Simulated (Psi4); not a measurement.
# C2H6S (dimethyl sulfide) at PBE/cc-pVDZ

Aim: the vertical singlet–triplet gap of C2H6S (dimethyl sulfide) at PBE/cc-pVDZ, from 2 runs. 

The results are computed with Psi4 1.11.

1 further run of the same task is left out (set aside as unsound or not needed).

**The experiment to reproduce.**

From NIST CCCBDB, for the gas: dipole moment 1.5 D.

The runs below are set against these values where they give the same quantity.

### Step 1. Starting point

C2H6S has 9 atoms, charge 0, and is taken as a singlet. As SMILES, `CSC`. The coordinates come from a PBE0-D4/def2-TZVP relaxation.

Bond lengths: C1–S2 1.795 Å, S2–C3 1.795 Å, C1–H4 1.092 Å, C1–H5 1.090 Å, C1–H6 1.092 Å, C3–H7 1.092 Å, C3–H8 1.090 Å, C3–H9 1.092 Å. Some angles: C1–S2–C3 99.4°, S2–C1–H4 111.2°, S2–C1–H5 107.2°, S2–C1–H6 111.2°, S2–C3–H7 111.2°, S2–C3–H8 107.2°, S2–C3–H9 111.2°, H4–C1–H5 108.7°, H4–C1–H6 109.7°, H5–C1–H6 108.7°.

### Step 2. Energy and gradient at PBE/cc-pVDZ

c2h6s.json

```json
{
  "schema_name": "qcschema_input",
  "schema_version": 1,
  "molecule": {
    "schema_name": "qcschema_molecule",
    "schema_version": 2,
    "symbols": ["C", "S", "C", "H", "H", "H", "H", "H", "H"],
    "geometry": [-0.89743094, 1.97835428, -1.38422439, 1.56185864, -0.35035522, -1.57981104, 0.98757087, -2.00953476, 1.32299726, -2.76145679, 1.09452937, -1.33546945, -0.76477216, 3.14828372, -3.0753403, -0.65649086, 3.18248777, 0.27419926, -0.8962971, -2.85121878, 1.34265041, 2.38634615, -3.51734724, 1.45017583, 1.20810191, -0.76307141, 2.95269707],
    "molecular_charge": 0,
    "molecular_multiplicity": 1,
    "fix_symmetry": "c1"
  },
  "driver": "gradient",
  "model": {
    "method": "pbe",
    "basis": "cc-pVDZ"
  },
  "keywords": {
    "puream": true,
    "e_convergence": 1e-09,
    "d_convergence": 1e-08,
    "scf_type": "pk",
    "dft_radial_points": 99,
    "dft_spherical_points": 590,
    "scf_properties": ["MULLIKEN_CHARGES", "DIPOLE", "MAYER_INDICES"]
  }
}
```

The run is started by

```
$ psi4 --qcschema c2h6s.json -n 1 --memory 1600MB
```

stdout:

```text
[...]
  Running in c1 symmetry.
[...]
  Nuclear repulsion =  111.397065927313164
[...]
  Multiplicity = 1
[...]
  Nalpha       = 17
  Nbeta        = 17
[...]
    Number of basis functions: 76
[...]
   @RKS iter   1:  -477.31012192090168   -8.09764e-04   1.14616e-02 ADIIS/DIIS
[...]
   @RKS iter  11:  -477.71765859555438   -1.08002e-11   4.26059e-09 DIIS
[...]
    Orbital Energies [Eh]
    ---------------------
    Doubly Occupied:
       1A    -88.047183     2A     -9.914357     3A     -9.914331
       4A     -7.659283     5A     -5.683509     6A     -5.679001
       7A     -5.670127     8A     -0.727488     9A     -0.637549
      10A     -0.533752    11A     -0.392357    12A     -0.388993
      13A     -0.378937    14A     -0.358083    15A     -0.321564
      16A     -0.272146    17A     -0.177786
[...]
  @RKS Final Energy:  -477.71765859555438
   => Energetics <=
    Nuclear Repulsion Energy =            111.3970659273131645
    One-Electron Energy =                -877.3848401263092001
    Two-Electron Energy =                 326.7649224243714912
    DFT Exchange-Correlation Energy =     -38.4948068209298668
    Empirical Dispersion Energy =           0.0000000000000000
    VV10 Nonlocal Energy =                  0.0000000000000000
    Total Energy =                       -477.7176585955543828
[...]
 Multipole Moments:
 ------------------------------------------------------------------------------------
     Multipole            Electronic (a.u.)      Nuclear  (a.u.)        Total (a.u.)
 ------------------------------------------------------------------------------------
 L = 1.  Multiply by 2.5417464519 to convert [e a0] to [Debye]
 Dipole X            :          2.7028595           -3.1025308           -0.3996714
 Dipole Y            :         -0.5965129            0.6846892            0.0881763
 Dipole Z            :         -2.7606735            3.1688697            0.4081962
 Magnitude           :                                                    0.5780453
[...]
  Mulliken Charges: (a.u.)
   Center  Symbol    Alpha    Beta     Spin     Total
       1     C     3.06989  3.06989  0.00000 -0.13978
       2     S     8.04233  8.04233  0.00000 -0.08467
       3     C     3.06988  3.06988  0.00000 -0.13976
       4     H     0.47023  0.47023  0.00000  0.05954
       5     H     0.46848  0.46848  0.00000  0.06303
       6     H     0.47023  0.47023  0.00000  0.05954
       7     H     0.47023  0.47023  0.00000  0.05953
       8     H     0.46849  0.46849  0.00000  0.06303
       9     H     0.47023  0.47023  0.00000  0.05953
   Total alpha = 17.00000, Total beta = 17.00000, Total charge =  0.00000
[...]
  -Total Gradient:
     Atom            X                  Y                   Z
    ------   -----------------  -----------------  -----------------
       1       -0.000528764268     0.000675598372    -0.000210575405
       2       -0.010832682099     0.002382891792     0.011062739393
       3        0.000044594234    -0.000587371258     0.000651207717
       4        0.010749774514     0.004432701741    -0.000319934691
       5       -0.000616930796    -0.006299027301     0.008974991632
       6       -0.000853642105    -0.007063563611    -0.009175557079
       7        0.010535455743     0.004955665941    -0.000668460603
       8       -0.007410551332     0.008064816826    -0.000777277659
       9       -0.001092986556    -0.006560446385    -0.009531281474
[...]
```

Run time: 16 s. Hardware: 1 thread of AMD EPYC 9R45 (Zen 5), shared host; peak memory 0.9 GiB.

### Step 3. The triplet, same level

input.dat

```
memory 1.6 GB

molecule {
  0 3
  C
  S 1 1.795249
  C 2 1.795228 1 99.41978
  H 1 1.091968 2 111.23488 3 -61.27834
  H 1 1.09044 4 108.70634 2 117.81037
  H 1 1.091999 5 108.70764 4 -119.31711
  H 3 1.091924 2 111.23508 1 61.29429
  H 3 1.090445 7 108.70367 2 -117.81096
  H 3 1.091982 8 108.70535 7 119.31639
  symmetry c1
}

set basis cc-pVDZ
set reference uks
set puream true
set e_convergence 1e-09
set d_convergence 1e-08
set scf_type pk
set dft_radial_points 99
set dft_spherical_points 590
set maxiter 200

e, wfn = gradient('pbe', return_wfn=True)
oeprop(wfn, 'MULLIKEN_CHARGES', 'MAYER_INDICES', 'WIBERG_LOWDIN_INDICES')
```

The run is started by

```
$ psi4 -n 1 input.dat output.dat
```

output.dat, cut to the lines that bear on the results:

```text
[...]
  Running in c1 symmetry.
[...]
  Nuclear repulsion =  111.397048182092632
[...]
  Multiplicity = 3
[...]
  Nalpha       = 18
  Nbeta        = 16
[...]
    Number of basis functions: 76
[...]
   @UKS iter   1:  -477.05576365513900    2.53548e-01   1.23320e-02 DIIS/ADIIS
[...]
   @UKS iter  12:  -477.52520335484547   -2.61480e-12   4.41904e-09 DIIS
[...]
   @S^2 Observed:                2.001968088E+00
[...]
  @UKS Final Energy:  -477.52520335484547
   => Energetics <=
    Nuclear Repulsion Energy =            111.3970481820926324
    One-Electron Energy =                -876.4090119163088275
    Two-Electron Energy =                 325.9695805808884188
    DFT Exchange-Correlation Energy =     -38.4828202015176473
    Empirical Dispersion Energy =           0.0000000000000000
    VV10 Nonlocal Energy =                  0.0000000000000000
    Total Energy =                       -477.5252033548454733
[...]
 Multipole Moments:
[...]
  -Total Gradient:
     Atom            X                  Y                   Z
    ------   -----------------  -----------------  -----------------
       1        0.000014686264     0.012921719571     0.034774918369
       2       -0.000002141338    -0.083296781745    -0.070621332592
       3        0.000034232190     0.036404806310     0.007033465348
       4       -0.012364103717     0.010919868045     0.010700115895
       5        0.000001318744    -0.008856678967    -0.002275282783
       6        0.012348473917     0.010907405637     0.010692475201
       7       -0.012388872928     0.012350563969     0.009031611761
       8        0.000002695869    -0.003697980737    -0.008362758739
       9        0.012353711844     0.012340640882     0.009021326826
[...]
  Mulliken Charges: (a.u.)
   Center  Symbol    Alpha    Beta     Spin     Total
       1     C     3.09861  3.02673  0.07188 -0.12534
       2     S     8.74181  7.23722  1.50460  0.02097
       3     C     3.09857  3.02674  0.07184 -0.12531
       4     H     0.51761  0.44353  0.07408  0.03886
       5     H     0.49529  0.46760  0.02769  0.03711
       6     H     0.51761  0.44352  0.07409  0.03887
       7     H     0.51759  0.44353  0.07406  0.03888
       8     H     0.49528  0.46760  0.02769  0.03712
       9     H     0.51762  0.44353  0.07409  0.03885
   Total alpha = 18.00000, Total beta = 16.00000, Total charge =  0.00000
[...]
```

Run time: 23 s. Hardware: 1 thread of AMD EPYC 9R45 (Zen 5), shared host; peak memory 0.91 GiB.

### Step 4. Summary of results

Level: PBE/cc-pVDZ.

| quantity | value |
| --- | --- |
| singlet: total energy | -477.71766 Eh |
| singlet: dipole moment | 1.47 D |
| singlet: HOMO energy | -4.84 eV |
| singlet: LUMO energy | 0.56 eV |
| singlet: HOMO–LUMO gap | 5.39 eV |
| singlet: largest force on an atom | 0.806 eV/Å |
| triplet: total energy | -477.52520 Eh |
| triplet: dipole moment | 0.99 D |
| triplet: HOMO energy (highest over α and β) | -0.14 eV |
| triplet: ⟨S²⟩ | 2.002 |
| triplet: largest force on an atom | 5.616 eV/Å |
| vertical energy of the triplet above the singlet | 5.237 eV |

In words: At this shape the triplet lies 5.24 eV (121 kcal/mol) above the singlet. The largest force (singlet) is 0.81 eV/Å: the shape isn't a stationary point for this species at this level. At PBE/cc-pVDZ: The measured dipole moment is 1.50 D (NIST CCCBDB); the computed value is 0.03 D (2.1 %) too low. Mulliken charges (triplet) run from -0.13 on C1 to +0.04 on H7.
